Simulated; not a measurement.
# NH+ (quartet): one geometry, many settings

Aim: run NH+ (quartet) at one geometry under a spread of methods and options, and see what each costs and gives.

Method: the settings change from run to run; program: unnamed code, Gaussian basis.

21 further runs of the same task are left out: 9 that didn't finish, 12 set aside as unsound or not needed.

**1. The geometry**

The geometry is a PBE0/def2-TZVP stationary point (not a proven minimum) of the parent state, kept for this charge and spin.

2 atoms, charge 1, spin multiplicity 4.

Atoms are counted from 1 here; the program's logs count them from 0.

Bond lengths: N1–H2 1.040 Å.

**2. MP2 on ROHF/aug-cc-pVDZ**

in.yaml reads:

```yaml
crystal:
  periodic: [false, false, false]
  atoms:
    - {symbol: N, position_ang: [0.000000, 0.000000, 0.000000]}
    - {symbol: H, position_ang: [0.000000, 0.000000, 1.039652]}
basis:
  gaussian: {orbitals: aug-cc-pVDZ, point_charges: [{charge: 0.50, position_ang: [4.475, -0.758, 0.227]}]}
total_charge: 1
magnetization: {spin_polarized: false, initial_magnetization: 3}
correlation: {method: mp2, electrons: all}
```

On the command line:

```console
dft run in.yaml --threads 1 --pin off --events-out ev --progress --plain --max-ram 2393MiB
```

What it wrote:

```text
Functional definition: HF
  name "HF"
  cite "Fock, Z. Phys. 61, 126 (1930) doi:10.1007/BF01340294"
  parent pbe
  exchange = exact_x
  correlation = 0
315 factors; integrals over basis functions are off by at most 9.1e-4 eV
mean field evaluation 1: about -1481.4870 eV, gradient 1.0e1 eV
mean field evaluation 2: about -1481.4875 eV, gradient 1.0e1 eV
mean field evaluation 4: about -1482.2093 eV, gradient 1.3e0 eV
mean field evaluation 8: about -1482.2430 eV, gradient 3.2e-5 eV
mean field -1482.24301439 eV, -54.4714260784 hartree, gradient 1.0e-6 eV, S^2 3.750000; 0 other end points of the search recorded, 0 dependent functions left out
mean field evaluation 16: about -1482.3001 eV, gradient 5.1e-1 eV
reference -1482.24301439 eV, -54.4714260784 hartree; 5, 2 occupied and 27, 30 virtual orbitals, 315 factors
second order -1.92531370 eV of doubles, -0.04415736 eV of singles
Total energy: -1484.21248545 eV, -54.5438028049 hartree
```

Run time: 0.12 s. Hardware: 1 thread of Arm Neoverse V2, shared host.

**3. FCI/def2-SVP**

in.yaml reads:

```yaml
crystal:
  periodic: [false, false, false]
  atoms:
    - {symbol: N, position_ang: [0.000000, 0.000000, 0.000000]}
    - {symbol: H, position_ang: [0.000000, 0.000000, 1.039652]}
basis:
  gaussian: {orbitals: def2-SVP}
total_charge: 1
magnetization: {spin_polarized: false, initial_magnetization: 3}
correlation: {method: fci, electrons: valence}
accuracy: high
output: {forces: true}
```

The command is unchanged.

What it wrote:

```text
Functional definition: HF
  name "HF"
  cite "Fock, Z. Phys. 61, 126 (1930) doi:10.1007/BF01340294"
  parent pbe
  exchange = exact_x
  correlation = 0
341 factors; integrals over basis functions are off by at most 3.0e-9 eV
mean field evaluation 1: about -1481.6598 eV, gradient 9.3e0 eV
mean field evaluation 2: about -1481.6623 eV, gradient 9.3e0 eV
mean field evaluation 4: about -1482.3690 eV, gradient 1.2e0 eV
mean field evaluation 8: about -1482.3949 eV, gradient 3.3e-6 eV
mean field -1482.39488036 eV, -54.4770070500 hartree, gradient 3.9e-8 eV, S^2 3.750000; 0 other end points of the search recorded, 0 dependent functions left out
mean field evaluation 16: about -1482.4163 eV, gradient 1.5e0 eV
1 core orbitals not correlated: weight in the atoms' cores, before any rotation towards them, 1.000 or more for the frozen orbitals, at most 0.000 for the correlated occupied ones
reference -1482.39488036 eV, -54.4770070500 hartree; 4, 1 occupied and 14, 17 virtual orbitals, 341 factors
state -1484.72690859 eV, -54.5627075068 hartree
the calculation of the forces begins
Total energy: -1484.72690859 eV, -54.5627075068 hartree
Atom 0 at     0.000000     0.000000     0.000000 Å, force     0.000000    -0.000000    -1.852880 eV/Å
Atom 1 at     0.000000     0.000000     1.039652 Å, force    -0.000000     0.000000     1.852880 eV/Å
Dipole moment:    -0.000000    -0.000000     0.247753 e Å
```

Wall time 0.66 s (1 thread of Arm Neoverse V2, shared host).

From the report: 14,020 determinants, symmetry A2.

**4. MP2 on ROHF/def2-SVP**

in.yaml: that of step 3 with these lines changed.

```diff
@@ -9,4 +9,2 @@
 magnetization: {spin_polarized: false, initial_magnetization: 3}
-correlation: {method: fci, electrons: valence}
-accuracy: high
-output: {forces: true}
+correlation: {method: mp2, electrons: all}
```

Same command.

What it wrote:

```text
Functional definition: HF
  name "HF"
  cite "Fock, Z. Phys. 61, 126 (1930) doi:10.1007/BF01340294"
  parent pbe
  exchange = exact_x
  correlation = 0
195 factors; integrals over basis functions are off by at most 9.5e-4 eV
mean field evaluation 1: about -1481.6598 eV, gradient 9.3e0 eV
mean field evaluation 2: about -1481.6623 eV, gradient 9.3e0 eV
mean field evaluation 4: about -1482.3690 eV, gradient 1.2e0 eV
mean field evaluation 8: about -1482.3949 eV, gradient 3.3e-6 eV
mean field -1482.39488542 eV, -54.4770072357 hartree, gradient 1.4e-6 eV, S^2 3.750000; 0 other end points of the search recorded, 0 dependent functions left out
mean field evaluation 16: about -1482.4163 eV, gradient 1.5e0 eV
reference -1482.39488542 eV, -54.4770072357 hartree; 5, 2 occupied and 14, 17 virtual orbitals, 195 factors
second order -1.88169531 eV of doubles, -0.04665410 eV of singles
Total energy: -1484.32323482 eV, -54.5478727694 hartree
```

It took 0.09 s on 1 thread of Arm Neoverse V2, shared host.

**5. CCSDT on ROHF/cc-pVDZ**

in.yaml reads:

```yaml
crystal:
  periodic: [false, false, false]
  atoms:
    - {symbol: N, position_ang: [0.000000, 0.000000, 0.000000]}
    - {symbol: H, position_ang: [0.000000, 0.000000, 1.039652]}
basis:
  gaussian: {orbitals: cc-pVDZ}
total_charge: 1
magnetization: {spin_polarized: false, initial_magnetization: 3}
correlation: {method: ccsdt, electrons: outside_noble_gas}
accuracy: high
output: {forces: true}
```

Launched as before.

What it wrote:

```text
Functional definition: HF
  name "HF"
  cite "Fock, Z. Phys. 61, 126 (1930) doi:10.1007/BF01340294"
  parent pbe
  exchange = exact_x
  correlation = 0
329 factors; integrals over basis functions are off by at most 1.8e-9 eV
mean field evaluation 1: about -1483.0836 eV, gradient 9.4e0 eV
mean field evaluation 2: about -1483.0849 eV, gradient 9.4e0 eV
mean field evaluation 4: about -1483.7470 eV, gradient 1.2e0 eV
mean field evaluation 8: about -1483.7741 eV, gradient 9.5e-6 eV
mean field evaluation 16: about -1483.7720 eV, gradient 3.9e-2 eV
mean field -1483.77405962 eV, -54.5276909529 hartree, gradient 2.7e-8 eV, S^2 3.750000; 0 other end points of the search recorded, 0 dependent functions left out
1 core orbitals not correlated: weight in the atoms' cores, before any rotation towards them, 1.000 or more for the frozen orbitals, at most 0.000 for the correlated occupied ones
reference -1483.77405962 eV, -54.5276909529 hartree; 4, 1 occupied and 14, 17 virtual orbitals, 329 factors
second order -1.82749988 eV of doubles, -0.04231736 eV of singles
cycle   1  -2.19733699 eV  change   -3.3e-1 eV  update   3.3e-2
cycle   2  -2.32950321 eV  change   -1.3e-1 eV  update   1.5e-2
cycle   3  -2.34526216 eV  change   -1.6e-2 eV  update   6.1e-3
cycle   4  -2.34607917 eV  change   -8.2e-4 eV  update   1.8e-3
cycle   5  -2.34518239 eV  change    9.0e-4 eV  update   4.7e-4
cycle   6  -2.34549068 eV  change   -3.1e-4 eV  update   1.3e-4
cycle   7  -2.34548768 eV  change    3.0e-6 eV  update   4.7e-5
cycle   8  -2.34545192 eV  change    3.6e-5 eV  update   1.5e-5
cycle   9  -2.34545966 eV  change   -7.7e-6 eV  update   3.9e-6
cycle  10  -2.34546014 eV  change   -4.7e-7 eV  update   1.0e-6
cycle  11  -2.34545958 eV  change    5.6e-7 eV  update   3.6e-7
cycle  12  -2.34545962 eV  change   -4.0e-8 eV  update   8.3e-8
cycle  13  -2.34545973 eV  change   -1.1e-7 eV  update   2.2e-8
cycle  14  -2.34545974 eV  change   -1.7e-8 eV  update   9.5e-9
cycle  15  -2.34545972 eV  change    2.3e-8 eV  update   7.3e-9
cycle  16  -2.34545972 eV  change    2.0e-9 eV  update   2.0e-9
cycle  17  -2.34545972 eV  change    1.2e-9 eV  update  5.8e-10
cycle  18  -2.34545972 eV  change  -3.1e-10 eV  update  1.6e-10
the calculation of the forces begins
Total energy: -1486.11951934 eV, -54.6138850078 hartree
Atom 0 at     0.000000     0.000000     0.000000 Å, force     0.000000     0.000000    -2.124463 eV/Å
Atom 1 at     0.000000     0.000000     1.039652 Å, force    -0.000000    -0.000000     2.124463 eV/Å
Dipole moment:    -0.000000    -0.000000     0.257471 e Å
```

It took 1.4 s on 1 thread of Arm Neoverse V2, shared host.

From the report: correlation -2.3455 eV; T1 0.017; largest double amplitude 0.05.

**6. CCSDT(Q)/B on UHF/aug-cc-pVDZ**

in.yaml reads:

```yaml
crystal:
  periodic: [false, false, false]
  atoms:
    - {symbol: N, position_ang: [0.000000, 0.000000, 0.000000]}
    - {symbol: H, position_ang: [0.000000, 0.000000, 1.039652]}
basis:
  gaussian: {orbitals: aug-cc-pVDZ}
total_charge: 1
magnetization: {spin_polarized: true, initial_magnetization: 3}
correlation: {method: ccsdt_q_b, electrons: valence}
scf: {lower_state_search: light}
```

Same command.

What it wrote:

```text
Functional definition: HF
  name "HF"
  cite "Fock, Z. Phys. 61, 126 (1930) doi:10.1007/BF01340294"
  parent pbe
  exchange = exact_x
  correlation = 0
510 factors; integrals over basis functions are off by at most 1.1e-7 eV
mean field evaluation 1: about -1483.2651 eV, gradient 9.2e0 eV
mean field evaluation 2: about -1483.2659 eV, gradient 9.2e0 eV
mean field evaluation 4: about -1483.8219 eV, gradient 1.5e0 eV
mean field evaluation 8: about -1483.8696 eV, gradient 2.8e-4 eV
mean field evaluation 16: about -1483.8693 eV, gradient 1.2e-1 eV
mean field -1483.86958812 eV, -54.5312015605 hartree, gradient 2.1e-6 eV, S^2 3.753783; 0 other end points of the search recorded, 0 dependent functions left out
1 core orbitals not correlated: weight in the atoms' cores, before any rotation towards them, 1.000 or more for the frozen orbitals, at most 0.000 for the correlated occupied ones
reference -1483.86958812 eV, -54.5312015605 hartree; 4, 1 occupied and 27, 30 virtual orbitals, 510 factors
second order -1.86241141 eV of doubles, -0.00000000 eV of singles
cycle   1  -2.18320813 eV  change   -3.2e-1 eV  update   3.6e-2
cycle   2  -2.33355035 eV  change   -1.5e-1 eV  update   1.7e-2
cycle   3  -2.35062743 eV  change   -1.7e-2 eV  update   7.1e-3
cycle   4  -2.35220477 eV  change   -1.6e-3 eV  update   2.4e-3
cycle   5  -2.35141297 eV  change    7.9e-4 eV  update   5.6e-4
cycle   6  -2.35154239 eV  change   -1.3e-4 eV  update   1.6e-4
cycle   7  -2.35162568 eV  change   -8.3e-5 eV  update   6.7e-5
cycle   8  -2.35157189 eV  change    5.4e-5 eV  update   2.2e-5
cycle   9  -2.35156927 eV  change    2.6e-6 eV  update   5.7e-6
cycle  10  -2.35157438 eV  change   -5.1e-6 eV  update   1.8e-6
cycle  11  -2.35157420 eV  change    1.8e-7 eV  update   5.3e-7
perturbative correction -0.00067371 eV, -0.0000247582 hartree
Total energy: -1486.22183602 eV, -54.6176450765 hartree
```

Run time: 1.9 s. Hardware: 1 thread of Arm Neoverse V2, shared host.

From the report: ⟨S²⟩ of the determinant 3.754 (pure quartet: 3.75); correlation -2.3522 eV; T1 0.016; largest double amplitude 0.03.

**7. NEVPT2(3,10)/aug-cc-pVDZ**

in.yaml reads:

```yaml
crystal:
  periodic: [false, false, false]
  atoms:
    - {symbol: N, position_ang: [0.000000, 0.000000, 0.000000]}
    - {symbol: H, position_ang: [0.000000, 0.000000, 1.039652]}
basis:
  gaussian: {orbitals: aug-cc-pVDZ}
total_charge: 1
magnetization: {spin_polarized: false, initial_magnetization: 3}
hamiltonian: {pseudopotentials: {relativity: none}}
correlation: {method: sc_nevpt2, electrons: outside_noble_gas, active_space: {window: {electrons: 3, orbitals: 10}}}
accuracy: high
output: {forces: true}
```

Same command.

What it wrote:

```text
Functional definition: HF
  name "HF"
  cite "Fock, Z. Phys. 61, 126 (1930) doi:10.1007/BF01340294"
  parent pbe
  exchange = exact_x
  correlation = 0
539 factors; integrals over basis functions are off by at most 3.3e-9 eV
mean field evaluation 1: about -1483.0492 eV, gradient 1.0e1 eV
mean field evaluation 2: about -1483.0499 eV, gradient 1.0e1 eV
mean field evaluation 4: about -1483.7729 eV, gradient 1.3e0 eV
mean field evaluation 8: about -1483.8067 eV, gradient 2.6e-5 eV
mean field -1483.80674489 eV, -54.5288921145 hartree, gradient 2.8e-8 eV, S^2 3.750000; 0 other end points of the search recorded, 0 dependent functions left out
reference -1483.80674489 eV, -54.5288921145 hartree; 5, 2 occupied and 27, 30 virtual orbitals, 539 factors
state -1484.25096356 eV, -54.5452168494 hartree
state -1484.25096356 eV, -54.5452168494 hartree; corrected -1485.81100303 eV, -54.6025472427 hartree
the calculation of the forces begins
Total energy: -1485.81100303 eV, -54.6025472427 hartree
Atom 0 at     0.000000     0.000000     0.000000 Å, force     0.000000     0.000000    -1.651990 eV/Å
Atom 1 at     0.000000     0.000000     1.039652 Å, force    -0.000000    -0.000000     1.651990 eV/Å
Dipole moment:     0.000000     0.000000     0.261539 e Å
```

Wall time 2.8 s (1 thread of Arm Neoverse V2, shared host).

From the report: 36 determinants; active occupations 1.00, 1.00, 1.00, 0.00, 0.00, 0.00, 0.00, 0.00, 0.00, 0.00.

[end of part 1 of 2]
